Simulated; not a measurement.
**BH4O (doublet): inputs that go wrong at distance B1–H4 along a hydrogen transfer = 1.194 Å**

1 input is run for BH4O (doublet) as typed; the log has to tell whether the result can be used and what must change.

Program: an electronic-structure code, Gaussian basis. Level of theory: the settings change from run to run. These are calculated values, not measurements.

## Step 1: What is computed

The geometry derives from fragments relaxed apart (PBE0/def2-TZVP) and kept rigid, so it is no stationary point. A hydrogen atom is moved between rigid fragments.

6 atoms, charge 0, spin multiplicity 2.

Atoms are counted from 1 here; the program's logs count them from 0.

Bond lengths: B1–H2 1.193 Å, B1–H3 1.193 Å, B1–H4 1.193 Å, O5–H6 0.973 Å. Angles: H2–B1–H3 120.0°, H2–B1–H4 120.0°, H3–B1–H4 120.0°.

## Step 2: Attempt 1

The input, in.yaml:

```yaml
crystal:
  periodic: [false, false, false]
  atoms:
    - {symbol: B, position_ang: [-1.569885, 0.030718, 0.000000]}
    - {symbol: H, position_ang: [-2.166618, 1.064290, 0.000000]}
    - {symbol: H, position_ang: [-2.166619, -1.002853, 0.000000]}
    - {symbol: H, position_ang: [-0.376420, 0.030718, 0.000000]}
    - {symbol: O, position_ang: [1.262115, 0.030718, 0.000000]}
    - {symbol: H, position_ang: [1.513974, -0.909232, 0.000000]}
basis:
  gaussian: {orbitals: cc-pVDZ}
magnetization: {spin_polarized: false, initial_magnetization: 1}
correlation: {method: sc_nevpt2, electrons: valence, active_space: {window: {electrons: 3, orbitals: 3}, states: [{multiplicity: 2, irrep: 12, weights: [1]}]}}
scf: {lower_state_search: off}
```

Launch:

```console
$ dft run in.yaml --threads 1 --pin off --events-out ev --progress --plain --max-ram 2393MiB
```

What it wrote:

```text
Functional definition: HF
  name "HF"
  cite "Fock, Z. Phys. 61, 126 (1930) doi:10.1007/BF01340294"
  parent pbe
  exchange = exact_x
  correlation = 0
these checks for a lower state are left out or cut short: stability, starts, cluster_reference, orbital_swaps, neighbouring_geometries, increment
850 factors; integrals over basis functions are off by at most 2.2e-7 eV
mean field evaluation 1: about -2763.4950 eV, gradient 3.3e1 eV
mean field evaluation 2: about -2763.5213 eV, gradient 3.3e1 eV
mean field evaluation 4: about -2768.5455 eV, gradient 7.4e0 eV
mean field evaluation 8: about -2769.0936 eV, gradient 7.6e-1 eV
mean field evaluation 16: about -2769.1027 eV, gradient 9.7e-6 eV
mean field -2769.10267089 eV, -101.7626461899 hartree, gradient 9.7e-6 eV, S^2 0.750000; 0 other end points of the search recorded, 0 dependent functions left out
reference -2769.10267089 eV, -101.7626461899 hartree; 9, 8 occupied and 39, 40 virtual orbitals, 850 factors
Error: the irrep 12 is not accepted for these orbitals, which take A', A'', or 1 to 2
```

It took 0.54 s on 1 thread of Arm Neoverse N1, shared host.

Diagnosis: The run stopped with an error. The symmetry label isn't in the molecule's group. To mend it, name an irrep that the log lists.

## Step 3: Summary

| attempt | level | ended | cause | time |
| --- | --- | --- | --- | --- |
| 1 | NEVPT2(3,3)/cc-pVDZ | stopped by an error | the symmetry label isn't in the molecule's group | 0.54 s |

1 stopped by an error.
